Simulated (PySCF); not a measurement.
# C₂H₂: a look at the electrons

Aim: take C₂H₂ and compute its lowest excited states, pull one bond apart with RHF, UHF and CASSCF and see where an electron leaves and enters.

The runs use PySCF 2.14.0; levels as typed in each script, gas phase, geometry from GFN2-xTB.

**Experimental background.**

Acetylene, $\mathrm{C_2H_2}$: the free molecule

Acetylene is a linear, centrosymmetric molecule whose carbon atoms are joined by one $\sigma$ and two $\pi$ bonds, so a single rotational constant $B$ describes its end-over-end rotation and the first electron to leave is a $\pi_u$ electron.

For $^{12}\mathrm{C_2H_2}$, $B$ is $1.158021 \pm 0.000010$ cm$^{-1}$ in the level $\nu_1+2\nu_3$ and $1.162222 \pm 0.000037$ cm$^{-1}$ in the $\Sigma_g^+$ level with one quantum in each of the five normal modes, both from double resonant absorption with cavity ring-down detection [1]. Intracavity laser absorption at 296 K gives $1.175848 \pm 0.000038$ cm$^{-1}$ in $\nu_2+2\nu_4^2+\nu_5^{-1}$ [2]. These constants belong to vibrating molecules and lie below the equilibrium value, by roughly 2% in $\nu_1+2\nu_3$, chiefly because stretching excitation lengthens the mean bonds.

Isotopic substitution lowers $B$, and bending excitation splits it into e and f components. In $\nu_1+\nu_5$ of $^{12}\mathrm{C_2HD}$ they are 0.98639 and 0.99000 cm$^{-1}$ respectively; in $\nu_1+\nu_4$ of $^{12}\mathrm{C}^{13}\mathrm{CH_2}$ they are 1.14083 and 1.14623 cm$^{-1}$ [2].

The $\nu_5$ bend appears as a Q branch at 13.69 $\mu$m in Spitzer spectra of V4334 Sgr [3]. Combination bands of $^{12}\mathrm{C_2H_2}$ are centred at $3897.43 \pm 0.02$ cm$^{-1}$ ($\nu_3+\nu_4$) and $4091.17 \pm 0.01$ cm$^{-1}$ ($\nu_1+\nu_5$), from fits to high-$J$ lines [2]. The two higher levels have term values of $9663.3385 \pm 0.0010$ cm$^{-1}$ ($\nu_1+2\nu_3$) and $9775.0018 \pm 0.0045$ cm$^{-1}$ [1]. Earlier results for $\nu_1+2\nu_3$ are higher by one to five hundredths of a cm$^{-1}$; $J$-dependent perturbations are suggested as a possible cause of the difference from an earlier fit that used more lines [1]. Anharmonicity puts each CH-stretching quantum roughly 120 cm$^{-1}$ or more below its harmonic wavenumber, so these two levels lie several hundred cm$^{-1}$ below the harmonic sums.

Removing the $\pi_u$ electron adiabatically takes $11.406 \pm 0.006$ eV by photoionization mass spectrometry, the mean of five determinations with the onset read at the steepest ascent; the uncertainty is the probable error of any one of the five, not of their mean [6]. A threshold of 11.4 eV is quoted from earlier work [5]. In a supersonic beam, mass-analyzed threshold ionization places the line from $J''=1$ to $J^+=5/2$ of the $^2\Pi_{3/2}$ ion at 91954 cm$^{-1}$ [4], also about 11.4 eV, though this is a rotational line and not the rotationless origin.

Photoelectron imaging of effusive gas at a photon energy of 21.6 eV gives broad peaks at $11.72 \pm 0.61$ eV ($X\,^2\Pi_u$), $17.09 \pm 0.45$ eV ($A\,^2\Sigma_g^+$) and $18.76 \pm 0.40$ eV ($B\,^2\Sigma_u^+$) [5]. They are band positions, not onsets.

Fragment appearance energies quoted from earlier work are 18.1 eV for $\mathrm{C_2^+ + H_2}$, 22.7 eV for $\mathrm{C_2^+ + 2H}$, 19.4 eV for $\mathrm{CH_2^+ + C}$ and 20.7 eV for $\mathrm{CH^+ + CH}$ [5]. The two $\mathrm{C_2^+}$ channels were inferred from their separation, which matches the dissociation energy of $\mathrm{H_2}$ [5]. The 16.8 eV quoted for $\mathrm{C_2H^+}$ [5] is unusual, being below the usual 17.4 eV for $\mathrm{C_2H^+ + H}$, and is a doubtful test of the C–H bond energy.

Sources

[1] "Double resonant absorption measurement of acetylene symmetric vibrational states probed with cavity ring down spectroscopy" (2016, arXiv:1607.05953)
[2] "Acetylene weak bands at 2.5 $\mu$m from intracavity Cr2+:ZnSe laser absorption observed with time-resolved Fourier transform spectroscopy" (2006, arXiv:physics/0612003)
[3] "The infrared view of dust and molecules around V4334 Sgr (Sakurai's Object): a 20-year retrospective" (2020, arXiv:2002.00907)
[4] "Infrared spectroscopy of molecular ions in selected rotational and spin-orbit states" (2017, arXiv:1705.00832)
[5] "Coincident angle-resolved state-selective photoelectron spectroscopy of acetylene molecules: a candidate system for time-resolved dynamics" (2021, arXiv:2102.10122)
[6] "Mass Spectrometric Study of Photoionization. I. Apparatus and Initial Observations on Acetylene, Acetylene-d2, Benzene, and Benzene-d6" (1964, doi:10.6028/jres.068A.040)

The runs below aren't set against these values.

**1. The system as given**

SMILES `C#C`, 4 atoms, charge 0, spin multiplicity 1.

Bond lengths: C1–C2 1.194 Å, C1–H3 1.050 Å, C2–H4 1.050 Å. Angles: C2–C1–H3 180.0°, C1–C2–H4 180.0°.

Geometry (Å):

```
C    -0.5969    0.0000    0.0000
C     0.5969    0.0000    0.0000
H    -1.6466    0.0000    0.0000
H     1.6466    0.0000    0.0000
```

**2. Excited states (M06-2X/def2-svp)**

Input file input.py:

```python
import numpy as np
from pyscf import gto, scf, dft, tdscf
from pyscf.scf import atom_ks, atom_hf
from scipy.linalg import block_diag

def solve(mol, dm0=None, hcore=None):
    mf = (dft.UKS if mol.spin else dft.RKS)(mol, xc='m062x')
    mf.grids.level = 3
    mf = mf.density_fit(auxbasis='def2-universal-jkfit')
    mf.conv_tol, mf.max_cycle = 1e-8, 80
    if hcore is not None:
        mf.get_hcore = lambda *args: hcore
    mf.kernel(dm0)
    if not mf.converged:
        mf = mf.newton().run(mf.mo_coeff, mf.mo_occ, max_cycle=30)
    assert mf.converged, 'SCF not converged'
    return mf

mol = gto.M(atom='''
C     -0.59688     0.00001     0.00000
C      0.59688    -0.00001     0.00000
H     -1.64660    -0.00001     0.00000
H      1.64660     0.00001     0.00000
''', basis='def2-svp', charge=0, spin=0, verbose=4)
mf = solve(mol)
td = mf.TDDFT()
td.nstates, td.singlet, td.conv_tol = 4, True, 1e-5
td.kernel()
td.analyze()
x, y = np.array([p[0] for p in td.xy]), np.array([p[1] + 0 * p[0] for p in td.xy])
f, mu = td.oscillator_strength(), td.transition_dipole()
nto = [td.get_nto(state=i + 1, verbose=4) for i in range(len(td.e))]
# spherically averaged free atoms, for the promolecule
atm = atom_ks.get_atm_nrks(mol, xc='m062x')
pro = block_diag(*[(atm[a[0]][2] * atm[a[0]][3]) @ atm[a[0]][2].T for a in mol._atom])
np.savez('result.npz', e=td.e, f=f, ok=td.converged, w=[n[0] for n in nto], nto=[n[1] for n in nto], x=x, y=y, c=mf.mo_coeff, occ=mf.mo_occ, eps=mf.mo_energy, pro=pro, mu=mu)
```

On the command line:

```sh
OMP_NUM_THREADS=1 python input.py
```

Standard output:

```text
[ENV] PYSCF_TMPDIR <dir>
[ENV] PYSCF_MAX_MEMORY 1375
[INPUT] verbose = 4
[INPUT] num. atoms = 4
[INPUT] num. electrons = 14
[INPUT] charge = 0
[INPUT] spin (= nelec alpha-beta = 2S) = 0
[INPUT] symmetry False subgroup None
[INPUT] Mole.unit = angstrom
[INPUT] Symbol           X                Y                Z      unit          X                Y                Z       unit  Magmom
[INPUT]  1 C     -0.596880000000   0.000010000000   0.000000000000 AA   -1.127939729230   0.000018897261   0.000000000000 Bohr   0.0
[INPUT]  2 C      0.596880000000  -0.000010000000   0.000000000000 AA    1.127939729230  -0.000018897261   0.000000000000 Bohr   0.0
[INPUT]  3 H     -1.646600000000  -0.000010000000   0.000000000000 AA   -3.111623036709  -0.000018897261   0.000000000000 Bohr   0.0
[INPUT]  4 H      1.646600000000   0.000010000000   0.000000000000 AA    3.111623036709   0.000018897261   0.000000000000 Bohr   0.0

nuclear repulsion = 24.9988206025179
number of shells = 18
number of NR pGTOs = 62
number of NR cGTOs = 38
basis = def2-svp
ecp = {}

******** <class 'pyscf.df.df_jk.DFRKS'> ********
method = DFRKS
initial guess = minao
damping factor = 0
level_shift factor = 0
DIIS = <class 'pyscf.scf.diis.CDIIS'>
diis_start_cycle = 1
diis_space = 8
diis_damp = 0
SCF conv_tol = 1e-08
SCF conv_tol_grad = None
SCF max_cycles = 80
direct_scf = False
XC library pyscf.dft.libxc version 7.0.0
    S. Lehtola, C. Steigemann, M. J.T. Oliveira, and M. A.L. Marques.,  SoftwareX 7, 1–5 (2018)
XC functionals = m062x
    Y. Zhao and D. G. Truhlar.,  Theor. Chem. Acc. 120, 215 (2008)
    Y. Zhao and D. G. Truhlar.,  Theor. Chem. Acc. 120, 215 (2008)
radial grids:
    Treutler-Ahlrichs [JCP 102, 346 (1995); DOI:10.1063/1.469408] (M4) radial grids

becke partition: Becke, JCP 88, 2547 (1988); DOI:10.1063/1.454033
pruning grids: <function nwchem_prune at 0xf4c78e73b600>
grids dens level: 3
symmetrized grids: False
atomic radii adjust function: <function treutler_atomic_radii_adjust at 0xf4c78e770540>
small_rho_cutoff = 0
Set gradient conv threshold to 0.0001
Initial guess from minao.
tot grids = 47856
******** <class 'pyscf.df.df.DF'> ********
auxbasis = def2-universal-jkfit
init E= -77.3824497298438
  HOMO = -0.342931751478195  LUMO = 0.00516795730812661  gap/eV = 9.47228
cycle= 1 E= -77.2172580993575  delta_E= 0.165  |g|= 0.234  |ddm|= 2.19
  HOMO = -0.320706262021574  LUMO = 0.106949686178953  gap/eV = 11.63711
cycle= 2 E= -77.22818627523  delta_E= -0.0109  |g|= 0.118  |ddm|= 0.453
  HOMO = -0.360003047558695  LUMO = 0.0816396777453527  gap/eV = 12.01771
cycle= 3 E= -77.2318901313539  delta_E= -0.0037  |g|= 0.0158  |ddm|= 0.108
  HOMO = -0.354340584642152  LUMO = 0.0868753261144596  gap/eV = 12.00610
cycle= 4 E= -77.2319636261056  delta_E= -7.35e-05  |g|= 0.00151  |ddm|= 0.0352
  HOMO = -0.354848102797245  LUMO = 0.0863143341973101  gap/eV = 12.00464
cycle= 5 E= -77.2319643790515  delta_E= -7.53e-07  |g|= 0.0001  |ddm|= 0.00295
  HOMO = -0.354817197181998  LUMO = 0.0863335434948188  gap/eV = 12.00432
cycle= 6 E= -77.2319643830443  delta_E= -3.99e-09  |g|= 9.65e-06  |ddm|= 0.000151
  HOMO = -0.354816814924836  LUMO = 0.0863335982289391  gap/eV = 12.00431
Extra cycle  E= -77.2319643831013  delta_E= -5.69e-11  |g|= 1.84e-06  |ddm|= 2.15e-05
converged SCF energy = -77.2319643831013

******** <class 'pyscf.tdscf.rks.TDDFT'> for <class 'pyscf.df.df_jk.DFRKS'> ********
nstates = 4 singlet
deg_eia_thresh = 1.000e-03
wfnsym = None
conv_tol = 1e-05
eigh lindep = 1e-12
eigh level_shift = 0
eigh max_cycle = 100

Excitation energies (eV)
[ 6.29020952  7.60644262  7.60675847 10.44503706]

** Singlet excitation energies and oscillator strengths **
Excited State   1:      6.29021 eV    197.11 nm  f=0.0000
       6 -> 9        -0.50003
       7 -> 8         0.50003
Excited State   2:      7.60644 eV    163.00 nm  f=0.0000
       6 -> 9        -0.49951
       7 -> 8        -0.49951
Excited State   3:      7.60676 eV    162.99 nm  f=0.0000
       6 -> 8        -0.49951
       7 -> 9         0.49951
Excited State   4:     10.44504 eV    118.70 nm  f=0.0005
       7 -> 11       -0.70158

** Transition electric dipole moments (AU) **
state          X           Y           Z        Dip. S.      Osc.
  1         0.0000     -0.0000     -0.0000      0.0000      0.0000
  2         0.0000      0.0000      0.0000      0.0000      0.0000
  3        -0.0000      0.0000      0.0000      0.0000      0.0000
  4        -0.0000      0.0000      0.0453      0.0021      0.0005

** Transition velocity dipole moments (imaginary part, AU) **
state          X           Y           Z        Dip. S.      Osc.
  1         0.0000     -0.0000      0.0000      0.0000      0.0000
  2         0.0000      0.0000      0.0000      0.0000      0.0000
  3        -0.0000      0.0000      0.0000      0.0000      0.0000
  4        -0.0000      0.0000      0.0077      0.0001      0.0001

** Transition magnetic dipole moments (imaginary part, AU) **
state          X           Y           Z
  1         0.0000      0.0000      0.0000
  2         0.0000      0.0000     -0.0000
  3         0.0000     -0.0000      0.0000
  4        -0.0000      0.0000      0.0000
State 1: 6.29021 eV  NTO largest component 0.5000000034467081
    occ-NTO: 1.000000 (MO #7)
    vir-NTO: 0.995371 (MO #8)
State 2: 7.60644 eV  NTO largest component 0.4998132764823411
    occ-NTO: 1.000000 (MO #6)
    vir-NTO: 0.999048 (MO #9)
State 3: 7.60676 eV  NTO largest component 0.49981323485873647
    occ-NTO: 1.000000 (MO #6)
    vir-NTO: 0.999049 (MO #8)
State 4: 10.445 eV  NTO largest component 0.9922577837641697
    occ-NTO: 1.000000 (MO #7)
    vir-NTO: 0.995844 (MO #11)
Spherically averaged atomic KS for {'C', 'H'}

******** <class 'pyscf.scf.atom_ks.AtomSphAverageRKS'> ********
method = AtomSphAverageRKS
initial guess = vsap
damping factor = 0
level_shift factor = 0
diis_start_cycle = 1
diis_space = 12
SCF conv_tol = 1e-09
SCF conv_tol_grad = None
SCF max_cycles = 50
direct_scf = True
direct_scf_tol = 1e-13
XC library pyscf.dft.libxc version 7.0.0
    S. Lehtola, C. Steigemann, M. J.T. Oliveira, and M. A.L. Marques.,  SoftwareX 7, 1–5 (2018)
XC functionals = m062x
    Y. Zhao and D. G. Truhlar.,  Theor. Chem. Acc. 120, 215 (2008)
    Y. Zhao and D. G. Truhlar.,  Theor. Chem. Acc. 120, 215 (2008)
radial grids:
    Treutler-Ahlrichs [JCP 102, 346 (1995); DOI:10.1063/1.469408] (M4) radial grids

becke partition: Becke, JCP 88, 2547 (1988); DOI:10.1063/1.454033
pruning grids: <function nwchem_prune at 0xf4c78e73b600>
grids dens level: 3
symmetrized grids: False
atomic radii adjust function: <function treutler_atomic_radii_adjust at 0xf4c78e770540>
User specified grid scheme (100, 434)
small_rho_cutoff = 0
Set gradient conv threshold to 3.16228e-05
tot grids = 24752
init E= -12.5974942987141
cycle= 1 E= -12.61188606688  delta_E= -0.0144  |g|=    0  |ddm|= 0.523
cycle= 2 E= -12.6150634120382  delta_E= -0.00318  |g|=    0  |ddm|= 0.183
cycle= 3 E= -12.6159986186161  delta_E= -0.000935  |g|=    0  |ddm|= 0.107
cycle= 4 E= -12.6161888419478  delta_E= -0.00019  |g|=    0  |ddm|= 0.05
cycle= 5 E= -12.6162497775147  delta_E= -6.09e-05  |g|=    0  |ddm|= 0.0255
cycle= 6 E= -12.6162601780435  delta_E= -1.04e-05  |g|=    0  |ddm|= 0.0118
cycle= 7 E= -12.6162635333224  delta_E= -3.36e-06  |g|=    0  |ddm|= 0.00594
cycle= 8 E= -12.6162640985335  delta_E= -5.65e-07  |g|=    0  |ddm|= 0.00277
cycle= 9 E= -12.616264281106  delta_E= -1.83e-07  |g|=    0  |ddm|= 0.00138
cycle= 10 E= -12.6162643117901  delta_E= -3.07e-08  |g|=    0  |ddm|= 0.000645
cycle= 11 E= -12.6162643217043  delta_E= -9.91e-09  |g|=    0  |ddm|= 0.000322
cycle= 12 E= -12.6162643233697  delta_E= -1.67e-09  |g|=    0  |ddm|= 0.00015
cycle= 13 E= -12.6162643240196  delta_E= -6.5e-10  |g|=    0  |ddm|= 4.45e-05
Extra cycle  E= -12.6162643240301  delta_E= -1.05e-11  |g|=    0  |ddm|= 1.19e-05
Atomic HF for atom  C  converged. SCF energy = -12.6162643240301

******** <class 'pyscf.scf.atom_ks.AtomSphAverageRKS'> ********
method = AtomSphAverageRKS
initial guess = vsap
damping factor = 0
level_shift factor = 0
diis_start_cycle = 1
diis_space = 12
SCF conv_tol = 1e-09
SCF conv_tol_grad = None
SCF max_cycles = 50
direct_scf = True
direct_scf_tol = 1e-13
XC library pyscf.dft.libxc version 7.0.0
    S. Lehtola, C. Steigemann, M. J.T. Oliveira, and M. A.L. Marques.,  SoftwareX 7, 1–5 (2018)
XC functionals = m062x
    Y. Zhao and D. G. Truhlar.,  Theor. Chem. Acc. 120, 215 (2008)
    Y. Zhao and D. G. Truhlar.,  Theor. Chem. Acc. 120, 215 (2008)
radial grids:
    Treutler-Ahlrichs [JCP 102, 346 (1995); DOI:10.1063/1.469408] (M4) radial grids

becke partition: Becke, JCP 88, 2547 (1988); DOI:10.1063/1.454033
pruning grids: <function nwchem_prune at 0xf4c78e73b600>
grids dens level: 3
symmetrized grids: False
atomic radii adjust function: <function treutler_atomic_radii_adjust at 0xf4c78e770540>
User specified grid scheme (100, 434)
small_rho_cutoff = 0
Set gradient conv threshold to 3.16228e-05
tot grids = 26240
init E= 24.5910448230676
cycle= 1 E= 24.5853084577414  delta_E= -0.00574  |g|=    0  |ddm|= 0.192
cycle= 2 E= 24.5852194421595  delta_E= -8.9e-05  |g|=    0  |ddm|= 0.0225
cycle= 3 E= 24.5852189327962  delta_E= -5.09e-07  |g|=    0  |ddm|= 0.00171
cycle= 4 E= 24.5852189294921  delta_E= -3.3e-09  |g|=    0  |ddm|= 0.000138
cycle= 5 E= 24.5852189294752  delta_E= -1.69e-11  |g|=    0  |ddm|= 5.53e-06
Extra cycle  E= 24.5852189294708  delta_E= -4.47e-12  |g|=    0  |ddm|= 5.07e-06
Atomic HF for atom  H  converged. SCF energy = 24.5852189294708
```

Wall time 17 s (1 thread of Arm Neoverse V2, shared host); peak memory 0.29 GiB.

The free atoms at the end serve only for the promolecule density; their printed energies are not used.

**3. What the saved matrices give**

Full linear response singlet states:

```csv
state,energy (eV),f,leading pair's weight
S1,6.29,0.000,0.50
S2,7.61,0.000,0.50
S3,7.61,0.000,0.50
S4,10.45,0.001,0.99
```

[end of part 1 of 3]
